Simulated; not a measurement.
CaSe (rock salt, Fm-3m) is relaxed with PBE (plane waves, PAW). What lattice parameters of the conventional cell result?

a = 5.958 Å.

Is it a metal or does it have a gap at this level?

A gap of 2.08 eV, indirect.

Measured, for comparison: gap (eV) 3.85 [indirect; temperature not stated; as given in arXiv:2211.14644] against 2.08 (no spin–orbit coupling); a (Å) 5.916 [room temperature; as given in M J Lucero, T M Henderson, G E Scuseria, Journal of Physics Condensed Matter (2012), arXiv:1111.4515] against 5.958. The calculation is for a static lattice.

The PBE relaxation kept the symmetry of its start. Spin–orbit coupling is left out wherever it is not named.

Potentials: the later of the program's two PAW sets.
